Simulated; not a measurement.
# Al₂H (doublet): correlated methods under varied settings at distance Al1–Al2 = 9.311 Å

Aim: run Al₂H (doublet) at one geometry under a spread of methods and options, and see what each costs and gives.

Program: an electronic-structure code, Gaussian basis. Level of theory: the settings change from run to run. These are calculated values, not measurements.

17 further runs of the same task are left out: 13 that didn't finish, 4 set aside as unsound or not needed.

## 1. The geometry

The geometry derives from a PBE0/def2-TZVP stationary point (not a proven minimum). One bond is set to the value named and the two fragments are kept rigid.

3 atoms, charge 0, spin multiplicity 2.

Atoms are counted from 1 here; the program's logs count them from 0.

Bond lengths: Al1–H3 1.619 Å.

## 2. MRCISD+Q(relaxed)(3,6)/6-31G

The input, in.yaml:

```yaml
crystal:
  periodic: [false, false, false]
  atoms:
    - {symbol: Al, position_ang: [0.000000, 0.000000, 2.563923]}
    - {symbol: Al, position_ang: [0.000000, 0.000000, -6.747077]}
    - {symbol: H, position_ang: [0.000000, 0.000000, 4.183153]}
basis:
  gaussian: {orbitals: 6-31G}
magnetization: {spin_polarized: false, initial_magnetization: 1}
correlation: {method: fic_mrcisd_q_relaxed, electrons: all, active_space: {window: {electrons: 3, orbitals: 6}}}
accuracy: high
scf: {lower_state_search: full}
```

Started as:

```
> dft run in.yaml --threads 1 --pin off --events-out ev --progress --plain --max-ram 2393MiB
```

The program printed (excerpt; [...] marks lines left out):

```text
Functional definition: HF
  name "HF"
  cite "Fock, Z. Phys. 61, 126 (1930) doi:10.1007/BF01340294"
  parent pbe
[...]
532 factors; integrals over basis functions are off by at most 3.0e-9 eV
[...]
mean field -13177.92939424 eV, -484.2799729171 hartree, gradient 2.7e-8 eV, S^2 0.750000; 15 other end points of the search recorded, 0 dependent functions left out
reference -13177.92939424 eV, -484.2799729171 hartree; 14, 13 occupied and 14, 15 virtual orbitals, 532 factors
state -13178.62994620 eV, -484.3057177268 hartree
contracted CI cycle   1: correlation 0.00000000 eV, 0.0000000000 hartree, residual 8.28e0 eV
contracted CI cycle   2: correlation -1.36039447 eV, -0.0499935746 hartree, residual 2.77e0 eV
contracted CI cycle   3: correlation -1.45483494 eV, -0.0534641981 hartree, residual 6.13e-1 eV
contracted CI cycle   4: correlation -1.46186432 eV, -0.0537225229 hartree, residual 1.70e-1 eV
contracted CI cycle   5: correlation -1.46272739 eV, -0.0537542401 hartree, residual 7.35e-2 eV
contracted CI cycle   6: correlation -1.46287065 eV, -0.0537595047 hartree, residual 2.27e-2 eV
contracted CI cycle   7: correlation -1.46288062 eV, -0.0537598711 hartree, residual 7.03e-3 eV
contracted CI cycle   8: correlation -1.46288154 eV, -0.0537599050 hartree, residual 1.51e-3 eV
contracted CI cycle   9: correlation -1.46288160 eV, -0.0537599074 hartree, residual 6.20e-4 eV
contracted CI cycle  10: correlation -1.46288162 eV, -0.0537599078 hartree, residual 2.90e-4 eV
contracted CI cycle  11: correlation -1.46288162 eV, -0.0537599079 hartree, residual 9.73e-5 eV
contracted CI cycle  12: correlation -1.46288162 eV, -0.0537599079 hartree, residual 4.32e-5 eV
contracted CI cycle  13: correlation -1.46288162 eV, -0.0537599079 hartree, residual 2.99e-5 eV
contracted CI cycle  14: correlation -1.46288162 eV, -0.0537599079 hartree, residual 1.37e-5 eV
contracted CI cycle  15: correlation -1.46288162 eV, -0.0537599079 hartree, residual 4.07e-6 eV
state -13178.62994620 eV, -484.3057177268 hartree; corrected -13180.18743881 eV, -484.3629545244 hartree
Total energy: -13180.18743881 eV, -484.3629545244 hartree
```

Run time: 5.5 s. Hardware: 1 thread of Arm Neoverse V2, shared host.

From the report: 28 determinants; active occupations 1.90, 1.00, 0.05, 0.05, 0.01, 0.00.

## 3. MP2 on UHF/6-31G

The input, in.yaml:

```yaml
crystal:
  periodic: [false, false, false]
  atoms:
    - {symbol: Al, position_ang: [0.000000, 0.000000, 2.563923]}
    - {symbol: Al, position_ang: [0.000000, 0.000000, -6.747077]}
    - {symbol: H, position_ang: [0.000000, 0.000000, 4.183153]}
basis:
  gaussian: {orbitals: 6-31G}
magnetization: {spin_polarized: true, initial_magnetization: 1}
correlation: {method: mp2, electrons: all}
```

Same command.

The program printed (excerpt; [...] marks lines left out):

```text
Functional definition: HF
  name "HF"
  cite "Fock, Z. Phys. 61, 126 (1930) doi:10.1007/BF01340294"
  parent pbe
[...]
308 factors; integrals over basis functions are off by at most 1.6e-4 eV
[...]
mean field -13177.93042352 eV, -484.2800107421 hartree, gradient 1.0e-10 eV, S^2 0.785577; 18 other end points of the search recorded, 0 dependent functions left out
reference -13177.93042352 eV, -484.2800107421 hartree; 14, 13 occupied and 14, 15 virtual orbitals, 308 factors
second order -1.40671873 eV of doubles, -0.00000000 eV of singles
Total energy: -13179.33714225 eV, -484.3317067021 hartree
```

Wall time 2 s (1 thread of Arm Neoverse V2, shared host).

From the report: ⟨S²⟩ of the determinant 0.786 (pure doublet: 0.75).

## 4. NEVPT2(7,5)/def2-mTZVP

The input, in.yaml:

```yaml
crystal:
  periodic: [false, false, false]
  atoms:
    - {symbol: Al, position_ang: [0.000000, 0.000000, 2.563923]}
    - {symbol: Al, position_ang: [0.000000, 0.000000, -6.747077]}
    - {symbol: H, position_ang: [0.000000, 0.000000, 4.183153]}
basis:
  gaussian: {orbitals: def2-mTZVP}
magnetization: {spin_polarized: false, initial_magnetization: 1}
correlation: {method: sc_nevpt2, electrons: outside_noble_gas, active_space: {window: {electrons: 7, orbitals: 5}}}
```

Same command.

The program printed (excerpt; [...] marks lines left out):

```text
Functional definition: HF
  name "HF"
  cite "Fock, Z. Phys. 61, 126 (1930) doi:10.1007/BF01340294"
  parent pbe
[...]
421 factors; integrals over basis functions are off by at most 6.4e-4 eV
[...]
mean field -13179.11171196 eV, -484.3234222918 hartree, gradient 1.6e-6 eV, S^2 0.750000; 8 other end points of the search recorded, 0 dependent functions left out
reference -13179.11171196 eV, -484.3234222918 hartree; 14, 13 occupied and 33, 34 virtual orbitals, 421 factors
state -13179.50242951 eV, -484.3377808969 hartree
state -13179.50242951 eV, -484.3377808969 hartree; corrected -13180.75140598 eV, -484.3836799354 hartree
state -13179.49328657 eV, -484.3374449001 hartree
state -13179.49328657 eV, -484.3374449001 hartree; corrected -13180.73661959 eV, -484.3831365459 hartree
state -13179.50242951 eV, -484.3377808969 hartree; corrected -13180.75140598 eV, -484.3836799354 hartree
the orbitals are reached from a further start. From the first start the search ends at -13179.49328261 eV, -484.3374447545 hartree
Total energy: -13180.75140598 eV, -484.3836799354 hartree
```

It took 2.4 s on 1 thread of Arm Neoverse V2, shared host.

From the report: 13 determinants; active occupations 2.00, 2.00, 1.93, 1.00, 0.07.

## 5. CASCI(5,4)/6-31G

The input, in.yaml:

```yaml
crystal:
  periodic: [false, false, false]
  atoms:
    - {symbol: Al, position_ang: [0.000000, 0.000000, 2.563923]}
    - {symbol: Al, position_ang: [0.000000, 0.000000, -6.747077]}
    - {symbol: H, position_ang: [0.000000, 0.000000, 4.183153]}
basis:
  gaussian: {orbitals: 6-31G}
magnetization: {spin_polarized: false, initial_magnetization: 1}
correlation: {active_space: {window: {electrons: 5, orbitals: 4}, fixed_orbitals: true, states: [{multiplicity: 2, weights: [1, 1]}], root: 0}}
accuracy: high
```

Same command.

The program printed (excerpt; [...] marks lines left out):

```text
Functional definition: HF
  name "HF"
  cite "Fock, Z. Phys. 61, 126 (1930) doi:10.1007/BF01340294"
  parent pbe
[...]
532 factors; integrals over basis functions are off by at most 3.0e-9 eV
[...]
mean field -13177.92939424 eV, -484.2799729171 hartree, gradient 2.7e-8 eV, S^2 0.750000; 9 other end points of the search recorded, 0 dependent functions left out
reference -13177.92939424 eV, -484.2799729171 hartree; 14, 13 occupied and 14, 15 virtual orbitals, 532 factors
state -13178.01579319 eV, -484.2831480197 hartree
state -13176.26688917 eV, -484.2188769827 hartree
Total energy: -13178.01579319 eV, -484.2831480197 hartree
```

It took 0.54 s on 1 thread of Arm Neoverse V2, shared host.

From the report: 6 determinants; active occupations (of the averaged states) 2.00, 1.49, 1.00, 0.51.

## 6. CCSD(T) on ROHF/def2-mTZVP

The input, in.yaml:

```yaml
crystal:
  periodic: [false, false, false]
  atoms:
    - {symbol: Al, position_ang: [0.000000, 0.000000, 2.563923]}
    - {symbol: Al, position_ang: [0.000000, 0.000000, -6.747077]}
    - {symbol: H, position_ang: [0.000000, 0.000000, 4.183153]}
basis:
  gaussian: {orbitals: def2-mTZVP}
magnetization: {spin_polarized: false, initial_magnetization: 1}
correlation: {method: ccsd_t, electrons: outside_noble_gas}
output: {forces: true}
```

Same command.

The program printed (excerpt; [...] marks lines left out):

```text
Functional definition: HF
  name "HF"
  cite "Fock, Z. Phys. 61, 126 (1930) doi:10.1007/BF01340294"
  parent pbe
[...]
421 factors; integrals over basis functions are off by at most 6.4e-4 eV
[...]
mean field -13179.11171196 eV, -484.3234222918 hartree, gradient 1.6e-6 eV, S^2 0.750000; 8 other end points of the search recorded, 0 dependent functions left out
[...]
determinant -13179.11171196 eV, -484.3234222918 hartree, with singles and doubles -13181.78043606 eV, -484.4214960937 hartree
determinant -13179.10680673 eV, -484.3232420278 hartree, with singles and doubles -13181.77719574 eV, -484.4213770140 hartree
determinant -13179.11171196 eV, -484.3234222918 hartree, with singles and doubles -13181.75820584 eV, -484.4206791482 hartree
determinant -13179.10680673 eV, -484.3232420278 hartree, with singles and doubles -13181.75493355 eV, -484.4205588935 hartree
[...]
10 core orbitals not correlated: weight in the atoms' cores, before any rotation towards them, 1.000 or more for the frozen orbitals, at most 0.000 for the correlated occupied ones
reference -13179.11171196 eV, -484.3234222918 hartree; 4, 3 occupied and 33, 34 virtual orbitals, 421 factors
second order -1.78030130 eV of doubles, -0.02259041 eV of singles
cycle   1  -2.64649253 eV  change    1.4e-6 eV  update   9.1e-7
[...]
cycle   4  -2.64649118 eV  change    1.4e-9 eV  update   2.3e-9
perturbative correction -0.02943815 eV, -0.0010818319 hartree
[...]
Total energy: -13181.78764128 eV, -484.4217608806 hartree
Atom 0 at     0.000000     0.000000     2.563923 Å, force    -0.000000     0.000000    -0.555502 eV/Å
Atom 1 at     0.000000     0.000000    -6.747077 Å, force     0.000000    -0.000000     0.000764 eV/Å
Atom 2 at     0.000000     0.000000     4.183153 Å, force    -0.000000    -0.000000     0.554738 eV/Å
Dipole moment:    -0.000000    -0.000000    -0.018429 e Å
```

Wall time 6 s (1 thread of Arm Neoverse V2, shared host).

From the report: correlation -2.6759 eV; T1 0.016; largest double amplitude 0.11.

## 7. CCSDT on UHF/6-31G

The input, in.yaml:

```yaml
crystal:
  periodic: [false, false, false]
  atoms:
    - {symbol: Al, position_ang: [0.000000, 0.000000, 2.563923]}
    - {symbol: Al, position_ang: [0.000000, 0.000000, -6.747077]}
    - {symbol: H, position_ang: [0.000000, 0.000000, 4.183153]}
basis:
  gaussian: {orbitals: 6-31G}
magnetization: {spin_polarized: true, initial_magnetization: 1}
correlation: {method: ccsdt, electrons: valence}
scf: {lower_state_search: full}
```

The command is unchanged.

The program printed (excerpt; [...] marks lines left out):

```text
Functional definition: HF
  name "HF"
  cite "Fock, Z. Phys. 61, 126 (1930) doi:10.1007/BF01340294"
  parent pbe
[...]
520 factors; integrals over basis functions are off by at most 9.0e-8 eV
[...]
mean field -13177.93045318 eV, -484.2800118323 hartree, gradient 1.8e-10 eV, S^2 0.785597; 38 other end points of the search recorded, 0 dependent functions left out
determinant -13177.93045318 eV, -484.2800118323 hartree, with singles and doubles -13179.96297728 eV, -484.3547057152 hartree
determinant -13177.93044266 eV, -484.2800114459 hartree, with singles and doubles -13179.96299779 eV, -484.3547064689 hartree
determinant -13177.92454695 eV, -484.2797947825 hartree, with singles and doubles -13179.95789782 eV, -484.3545190487 hartree
determinant -13177.92378130 eV, -484.2797666452 hartree, with singles and doubles -13179.96267934 eV, -484.3546947663 hartree
[...]
determinant -13177.93045318 eV, -484.2800118323 hartree, with singles and doubles -13179.96752937 eV, -484.3548730014 hartree
determinant -13177.93044266 eV, -484.2800114459 hartree, with singles and doubles -13179.96752985 eV, -484.3548730191 hartree
determinant -13177.92454695 eV, -484.2797947825 hartree, with singles and doubles -13179.96280805 eV, -484.3546994963 hartree
determinant -13177.92378130 eV, -484.2797666452 hartree, with singles and doubles -13179.96287537 eV, -484.3547019703 hartree
10 core orbitals not correlated: weight in the atoms' cores, before any rotation towards them, 1.000 or more for the frozen orbitals, at most 0.000 for the correlated occupied ones
reference -13177.93044266 eV, -484.2800114459 hartree; 4, 3 occupied and 14, 15 virtual orbitals, 520 factors
second order -1.22969740 eV of doubles, -0.00000000 eV of singles
cycle   1  -1.68389241 eV  change   -4.5e-1 eV  update   8.5e-2
[...]
cycle  14  -2.05197770 eV  change   -1.8e-7 eV  update   7.9e-7
Total energy: -13179.98242036 eV, -484.3554202354 hartree
```

Run time: 7 s. Hardware: 1 thread of Arm Neoverse V2, shared host.

From the report: ⟨S²⟩ of the determinant 0.785 (pure doublet: 0.75); correlation -2.0520 eV; T1 0.033; largest double amplitude 0.11.

## 8. NEVPT4(SD)(3,5)/cc-pVDZ

The input, in.yaml:

```yaml
crystal:
  periodic: [false, false, false]
  atoms:
    - {symbol: Al, position_ang: [0.000000, 0.000000, 2.563923]}
    - {symbol: Al, position_ang: [0.000000, 0.000000, -6.747077]}
    - {symbol: H, position_ang: [0.000000, 0.000000, 4.183153]}
basis:
  gaussian: {orbitals: cc-pVDZ}
magnetization: {spin_polarized: false, initial_magnetization: 1}
correlation: {method: fic_nevpt4_sd, electrons: valence, active_space: {window: {electrons: 3, orbitals: 5}, states: [{multiplicity: 2, weights: [0.5, 0.5, 1, 0.5]}]}}
accuracy: high
```

Launched as before.

The program printed (excerpt; [...] marks lines left out):

```text
Functional definition: HF
  name "HF"
  cite "Fock, Z. Phys. 61, 126 (1930) doi:10.1007/BF01340294"
  parent pbe
[...]
718 factors; integrals over basis functions are off by at most 3.8e-9 eV
[...]
mean field -13179.12253355 eV, -484.3238199777 hartree, gradient 1.1e-8 eV, S^2 0.750000; 9 other end points of the search recorded, 0 dependent functions left out
reference -13179.12253355 eV, -484.3238199777 hartree; 14, 13 occupied and 27, 28 virtual orbitals, 718 factors
state -13179.51438722 eV, -484.3382203346 hartree
state -13179.51427358 eV, -484.3382161583 hartree
state -13179.51128722 eV, -484.3381064117 hartree
state -13177.65041160 eV, -484.2697204939 hartree
state -13179.51438722 eV, -484.3382203346 hartree; corrected -13182.36664713 eV, -484.4430389531 hartree
state -13179.51427358 eV, -484.3382161583 hartree; corrected -13182.36661068 eV, -484.4430376133 hartree
[...]
state -13177.86131084 eV, -484.2774708980 hartree
state -13179.72942913 eV, -484.3461229791 hartree; corrected -13182.45321210 eV, -484.4462201571 hartree
state -13179.72552922 eV, -484.3459796602 hartree; corrected -13182.44998695 eV, -484.4461016347 hartree
state -13177.86395269 eV, -484.2775679844 hartree; corrected -13180.58958624 eV, -484.3777331698 hartree
state -13177.86131084 eV, -484.2774708980 hartree; corrected -13180.58827743 eV, -484.3776850721 hartree
state -13179.51438722 eV, -484.3382203346 hartree; corrected -13182.36664713 eV, -484.4430389531 hartree
state -13179.51427358 eV, -484.3382161583 hartree; corrected -13182.36661068 eV, -484.4430376133 hartree
state -13179.51128722 eV, -484.3381064117 hartree; corrected -13182.36330977 eV, -484.4429163072 hartree
state -13177.65041160 eV, -484.2697204939 hartree; corrected -13180.49942008 eV, -484.3744196246 hartree
the orbitals are reached from a further start. From the first start the search ends at -13178.60883311 eV, -484.3049418349 hartree
Total energy: -13181.99185949 eV, -484.4292657611 hartree
```

It took 10 s on 1 thread of Arm Neoverse V2, shared host.

From the report: 24 determinants; active occupations (of the averaged states) 1.72, 0.60, 0.28, 0.20, 0.20.

## 9. CCSD/def2-SVP

The input, in.yaml:

```yaml
crystal:
  periodic: [false, false, false]
  atoms:
    - {symbol: Al, position_ang: [0.000000, 0.000000, 2.563923]}
    - {symbol: Al, position_ang: [0.000000, 0.000000, -6.747077]}
    - {symbol: H, position_ang: [0.000000, 0.000000, 4.183153]}
basis:
  gaussian: {orbitals: def2-SVP}
magnetization: {spin_polarized: false, initial_magnetization: 1}
hamiltonian: {xc: {name: B3LYP}}
correlation: {method: ccsd, electrons: all}
```

Same command.

The program printed (excerpt; [...] marks lines left out):

```text
Functional definition: B3LYP
  name "B3LYP"
  cite "Stephens, Devlin, Chabalowski & Frisch, J. Phys. Chem. 98, 11623 (1994) doi:10.1021/j100096a001"
  cite "Becke, Phys. Rev. A 38, 3098 (1988) doi:10.1103/PhysRevA.38.3098"
  cite "Lee, Yang & Parr, Phys. Rev. B 37, 785 (1988) doi:10.1103/PhysRevB.37.785"
  cite "Vosko, Wilk & Nusair, Can. J. Phys. 58, 1200 (1980) doi:10.1139/p80-159"
[...]
369 factors; integrals over basis functions are off by at most 1.3e-3 eV
[...]
mean field -13203.48108443 eV, -485.2189802117 hartree, gradient 1.5e-6 eV, S^2 0.750000; 8 other end points of the search recorded, 0 dependent functions left out
[...]
reference -13174.47323946 eV, -484.1529615715 hartree; 14, 13 occupied and 27, 28 virtual orbitals, 369 factors
second order -2.71021462 eV of doubles, -0.19230938 eV of singles
cycle   1  -3.43629957 eV  change   -5.4e-1 eV  update   8.0e-2
[...]
cycle   8  -3.75107362 eV  change    2.4e-5 eV  update   1.2e-5
Total energy: -13178.22431308 eV, -484.2908109845 hartree
```

It took 8.5 s on 1 thread of Arm Neoverse V2, shared host.

From the report: correlation -3.7511 eV; T1 0.010; largest double amplitude 0.12. The orbitals are Kohn-Sham ones, so correlation energy and T1 don't compare with those on Hartree-Fock orbitals.

## 10. BCCD(T)/6-31G

Edit in.yaml of step 9 so:

```diff
@@ -7,5 +7,7 @@
 basis:
-  gaussian: {orbitals: def2-SVP}
+  gaussian: {orbitals: 6-31G}
 magnetization: {spin_polarized: false, initial_magnetization: 1}
-hamiltonian: {xc: {name: B3LYP}}
-correlation: {method: ccsd, electrons: all}
+hamiltonian: {xc: {name: PBE}}
+correlation: {method: bccd_t, electrons: valence}
+accuracy: high
+output: {forces: true}
```

Same command.

The program printed (excerpt; [...] marks lines left out):

```text
Functional definition: PBE
  name "PBE"
  cite "Perdew, Burke & Ernzerhof, Phys. Rev. Lett. 77, 3865 (1996) doi:10.1103/PhysRevLett.77.3865"
  parent pbe
[...]
532 factors; integrals over basis functions are off by at most 3.0e-9 eV
[...]
mean field -13197.81405368 eV, -485.0107206730 hartree, gradient 3.3e-9 eV, S^2 0.750000; 10 other end points of the search recorded, 0 dependent functions left out
[...]
10 core orbitals not correlated: weight in the atoms' cores, before any rotation towards them, 1.000 or more for the frozen orbitals, at most 0.000 for the correlated occupied ones
reference -13177.70820939 eV, -484.2718445235 hartree; 4, 3 occupied and 14, 15 virtual orbitals, 532 factors
second order -1.30075673 eV of doubles, -0.08596140 eV of singles
cycle   1  -1.83623294 eV  change   -4.5e-1 eV  update   8.2e-2
[...]
cycle  25  -2.15016530 eV  change   2.9e-10 eV  update  5.8e-10
perturbative correction -0.00972528 eV, -0.0003573975 hartree
[...]
Total energy: -13179.86809997 eV, -484.3512190385 hartree
Atom 0 at     0.000000     0.000000     2.563923 Å, force     0.000000    -0.000000    -1.079578 eV/Å
Atom 1 at     0.000000     0.000000    -6.747077 Å, force     0.000000     0.000000     0.000999 eV/Å
Atom 2 at     0.000000     0.000000     4.183153 Å, force    -0.000000     0.000000     1.078578 eV/Å
Dipole moment:    -0.000000     0.000000     0.055220 e Å
```

Run time: 18 s. Hardware: 1 thread of Arm Neoverse V2, shared host.

From the report: correlation -2.1599 eV; largest double amplitude 0.11.

## 11. All runs side by side

Where basis and cores are those of an earlier FCI/6-31G run (-13179.9839 eV), and the state is the same kind, the miss against it is given.

```csv
level,correlated,functions,energy (eV),from FCI (meV),time
"MRCISD+Q(relaxed)(3,6)/6-31G",all,28,-13180.1874,,5.5 s
MP2 on UHF/6-31G,all,28,-13179.3371,,2 s
"NEVPT2(7,5)/def2-mTZVP",outside noble gas,47,-13180.7514,,2.4 s
"CASCI(5,4)/6-31G (lowest root of an average)",,28,-13178.0158,,0.54 s
CCSD(T) on ROHF/def2-mTZVP,outside noble gas,47,-13181.7876,,6 s
CCSDT on UHF/6-31G,valence,28,-13179.9824,1.5,7 s
"NEVPT4(SD)(3,5)/cc-pVDZ (mean of several states)",valence,41,-13181.9919,,10 s
CCSD/def2-SVP (on B3LYP orbitals),all,41,-13178.2243,,8.5 s
BCCD(T)/6-31G (on PBE orbitals),valence,28,-13179.8681,115.8,18 s
```

## 12. Results

```
quantity                                                 value
    runs                                                     9
quickest  CASCI(5,4)/6-31G (lowest root of an average), 0.54 s
 slowest                 BCCD(T)/6-31G (on PBE orbitals), 18 s
```

In words: Total energies in different bases, with other cores or another treatment of relativity can't be set against each other. BCCD(T)/6-31G (on PBE orbitals) took 33 times as long as CASCI(5,4)/6-31G (lowest root of an average); the jobs differ in more than the method. Among the correlated runs with a miss given, it spans +1 to +116 meV. Cores frozen from Kohn-Sham orbitals shift the total energy.
